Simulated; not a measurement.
According to PBEsol (plane waves, PAW), BaTe in the rock salt structure (Fm-3m) relaxes to a = 6.942 Å. Ba has 6 nearest neighbours from 3.47 Å (octahedral); Te has 6 nearest neighbours from 3.47 Å (octahedral). Against the elements it lies at -1.79 eV/atom, with no fitted shifts.

It is gapped at this level: 1.46 eV (indirect). The valence maximum lies at Γ and the conduction minimum at X (3 equivalent valleys). The screened hybrid HSE06 puts the gap at 2.23 eV. Gap from PBEsol with spin–orbit coupling: 1.19 eV. Electrons at the band edge weigh 0.26, 0.26, 1.3 mₑ (principal values).

An equation-of-state fit gives a bulk modulus of 32.1 GPa. The relaxed-ion elastic constants in GPa are C11 = 78.3, C12 = 9.0, C44 = 11.0. The elastic constants imply a Debye temperature near 176 K. Perturbation theory gives ε∞ = 6.25. Born charges are Ba +2.58, Te -2.58 e.

Measured, for comparison: gap (eV) 3.08 [optical gap; below room temperature; 113 K; as given in M J Lucero, T M Henderson, G E Scuseria, Journal of Physics Condensed Matter (2012), arXiv:1111.4515] against 1.46 (1.19 with spin–orbit coupling); HSE06 2.23; a (Å) 7.007 [room temperature; as given in M J Lucero, T M Henderson, G E Scuseria, Journal of Physics Condensed Matter (2012), arXiv:1111.4515] against 6.942. The calculation is for a static lattice.

The PBEsol relaxation kept the symmetry of its start. The references are the lowest solids computed at this level, not always the standard phases. Scalar-relativistic: spin–orbit coupling is off unless named, which matters more the heavier the elements.

Potentials: the later of the program's two PAW sets.
